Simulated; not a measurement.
# AlCF+ (doublet): trial inputs and their diagnosis

3 inputs are run for AlCF+ (doublet) as typed; the log has to tell whether the result can be used and what must change.

Method: the settings change from run to run; program: unnamed code, Gaussian basis.

30 further runs of the same task are left out: 6 for a known fault of the program, 11 that didn't finish, 13 set aside as unsound or not needed. Runs told in other sessions of the task aren't counted.

## (1) The geometry

The geometry is a PBE0/def2-TZVP stationary point (not a proven minimum) of the parent state, kept for this charge and spin.

3 atoms, charge 1, spin multiplicity 2.

Atoms are counted from 1 here; the program's logs count them from 0.

Bond lengths: C1–Al2 1.936 Å, Al2–F3 1.644 Å. Angles: C1–Al2–F3 180.0°.

## (2) Input 1

Contents of in.yaml:

```yaml
crystal:
  periodic: [false, false, false]
  atoms:
    - {symbol: C, position_ang: [0.000000, 0.000000, 1.838500]}
    - {symbol: Al, position_ang: [0.000000, 0.000000, -0.097400]}
    - {symbol: F, position_ang: [0.000000, 0.000000, -1.741100]}
basis:
  gaussian: {orbitals: STO-3G}
total_charge: 1
magnetization: {spin_polarized: false, initial_magnetization: 1}
hamiltonian: {pseudopotentials: {relativity: none}}
correlation: {method: fic_mrcisd_q, electrons: outside_noble_gas, active_space: {window: {electrons: 1, orbitals: 2}, states: [{multiplicity: 2, weights: [1, 1, 1]}]}}
accuracy: high
scf: {lower_state_search: off}
```

Launch:

```bash
$ dft run in.yaml --threads 1 --pin off --events-out ev --progress --plain --max-ram 2393MiB
```

What it wrote:

```text
Functional definition: HF
  name "HF"
  cite "Fock, Z. Phys. 61, 126 (1930) doi:10.1007/BF01340294"
  parent pbe
  exchange = exact_x
  correlation = 0
these checks for a lower state are left out or cut short: stability, starts, cluster_reference, orbital_swaps, neighbouring_geometries, increment
322 factors; integrals over basis functions are off by at most 2.9e-8 eV
mean field evaluation 1: about -10174.6250 eV, gradient 3.0e1 eV
mean field evaluation 2: about -10174.6527 eV, gradient 3.0e1 eV
mean field evaluation 4: about -10179.2837 eV, gradient 1.3e1 eV
mean field evaluation 8: about -10180.3558 eV, gradient 1.1e-1 eV
mean field -10180.35101777 eV, -374.1209994133 hartree, gradient 9.9e-8 eV, S^2 0.750000; 0 other end points of the search recorded, 0 dependent functions left out
reference -10180.35101777 eV, -374.1209994133 hartree; 14, 13 occupied and 5, 6 virtual orbitals, 322 factors
Error: 3 states are sought, and the space of determinants holds 2 states of this symmetry and spin
```

It took 0.09 s on 1 thread of Arm Neoverse V2, shared host.

Diagnosis: The run stopped with an error. It says: «3 states are sought, and the space of determinants holds 2 states of this symmetry and spin». Cure: ask for fewer states or enlarge the space.

## (3) Input 2

Contents of in.yaml:

```yaml
crystal:
  periodic: [false, false, false]
  atoms:
    - {symbol: C, position_ang: [0.000000, 0.000000, 1.838500]}
    - {symbol: Al, position_ang: [0.000000, 0.000000, -0.097400]}
    - {symbol: F, position_ang: [0.000000, 0.000000, -1.741100]}
basis:
  gaussian: {orbitals: STO-3G}
total_charge: 1
correlation: {method: sc_nevpt2, electrons: valence, active_space: {window: {electrons: 3, orbitals: 3}}}
accuracy: high
magnetization: {spin_polarized: true, initial_magnetization: 1}
```

Launched as before.

What it wrote:

```text
Error: invalid value for `correlation.active_space`: it starts from restricted Hartree–Fock orbitals; set hamiltonian.xc: hf without magnetization.spin_polarized
```

It took 0.03 s on 1 thread of Arm Neoverse V2, shared host.

**Diagnosis.** The run was refused. An active space is asked on unrestricted orbitals. Fix: drop spin_polarized: true.

## (4) Input 3

Contents of in.yaml:

```yaml
crystal:
  periodic: [false, false, false]
  atoms:
    - {symbol: C, position_ang: [0.000000, 0.000000, 1.838500]}
    - {symbol: Al, position_ang: [0.000000, 0.000000, -0.097400]}
    - {symbol: F, position_ang: [0.000000, 0.000000, -1.741100]}
basis:
  gaussian: {orbitals: 6-31G}
total_charge: 1
magnetization: {spin_polarized: false, initial_magnetization: 1}
correlation: {active_space: {window: {electrons: 7, orbitals: 2}}}
accuracy: high
```

Launched as before.

What it wrote:

```text
Functional definition: HF
  name "HF"
  cite "Fock, Z. Phys. 61, 126 (1930) doi:10.1007/BF01340294"
  parent pbe
  exchange = exact_x
  correlation = 0
632 factors; integrals over basis functions are off by at most 3.6e-9 eV
mean field evaluation 1: about -10297.4947 eV, gradient 6.3e1 eV
mean field evaluation 2: about -10297.6030 eV, gradient 6.2e1 eV
mean field evaluation 4: about -10304.1334 eV, gradient 2.2e1 eV
mean field evaluation 8: about -10305.7272 eV, gradient 1.8e0 eV
mean field evaluation 16: about -10305.7481 eV, gradient 1.6e-8 eV
mean field evaluation 32: about -10303.9526 eV, gradient 2.4e-8 eV
mean field evaluation 64: about -10300.3223 eV, gradient 1.3e1 eV
mean field evaluation 96: about -10305.7480 eV, gradient 7.0e-1 eV
mean field evaluation 128: about -10298.0499 eV, gradient 1.7e1 eV
mean field evaluation 160: about -10305.7468 eV, gradient 5.0e-1 eV
mean field -10305.74805123 eV, -378.7292553957 hartree, gradient 2.2e-8 eV, S^2 0.750000; 10 other end points of the search recorded, 0 dependent functions left out
reference -10305.74805123 eV, -378.7292553957 hartree; 14, 13 occupied and 17, 18 virtual orbitals, 632 factors
Error: 7 electrons in 2 orbitals form no window around the highest filled level of the reference
```

It took 0.63 s on 1 thread of Arm Neoverse V2, shared host.

Diagnosis: The run stopped with an error. The active window can't be built from these electrons and orbitals. Cure: choose counts that fit the spin, the electrons and the basis.

## (5) Summary

```
input                 level                ended                                                                                        cause    time
    1  MRCISD+Q(1,2)/STO-3G  stopped by an error  3 states are sought, and the space of determinants holds 2 states of this symmetry and spin  0.09 s
    2    NEVPT2(3,3)/STO-3G              refused                                            an active space is asked on unrestricted orbitals  0.03 s
    3     CASSCF(7,2)/6-31G  stopped by an error                           the active window can't be built from these electrons and orbitals  0.63 s
```

2 stopped by an error, 1 refused.
